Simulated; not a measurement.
System: AlF₃, charge 0, singlet. AlF3 (SMILES [F][Al]([F])[F]).
B3LYP-D3(BJ)/def2-TZVP minimum from the program:
```xyz
4

Al     0.0000     0.0000     0.0000
F     -0.0003     1.6340     0.0254
F      1.4150    -0.8162    -0.0451
F     -1.4147    -0.8178     0.0197
```

Quantity: enthalpy of formation at 298 K (by atomisation, with harmonic B3LYP-D3(BJ) thermal terms and the atoms' measured values of the G2/97 table; no spin-orbit terms), in kJ/mol. UHF or UKS for unpaired electrons; spin-orbit terms are left out. CBS(X,Y): correlation extrapolated as X^-3, Hartree-Fock from the larger set (Q,5: extrapolated as (X+1)exp(-9√X)). A bracket is a step between two methods taken in the basis named. Functionals run without relativity, which enters their misses. Double hybrids freeze cores in their MP2 part. 'core' is core correlation in cc-pwCVTZ (1s frozen past Ne), 'X2C' scalar relativity in cc-pVTZ-DK, both at CCSD(T). Where a partner has so few electrons that a lower coupled-cluster level is exact, that level stands in.

Measured: -289.0 kcal/mol, -1209.2 kJ/mol (G2/97 table in ASE (Curtiss et al.)); atomic spin-orbit terms, which the calculations lack, would raise the computed values.

**Question.** What does PBE/def2-TZVPD give here, and how do the other levels compare?

**Answer.** PBE gives -1200.3 kJ/mol, 8.9 kJ/mol above it. Errors of the others: r2SCAN/def2-TZVPD 11.8; B3LYP/def2-TZVPD 51.6; PBE0/def2-TZVPD 66.4; wB97M-V/def2-TZVPD 23.6; B2PLYP/def2-TZVPD 24.5; CCSD(T)/CBS(cc-pV(Q+d)Z,cc-pV(5+d)Z) + core + X2C -10.8; CCSD(T)/CBS(cc-pV(Q+d)Z,cc-pV(5+d)Z) + [CCSDT(Q) - CCSD(T)]/cc-pV(D+d)Z + core + X2C -13.4 kJ/mol. As computed, none is nearer than PBE, but this order is no sign of PBE's quality: the left-out atomic spin-orbit terms would raise all values, taking PBE further from the measured value and the coupled-cluster levels nearer to it. The measured enthalpy of formation of the Al atom, which enters every value, is a further source of uncertainty.
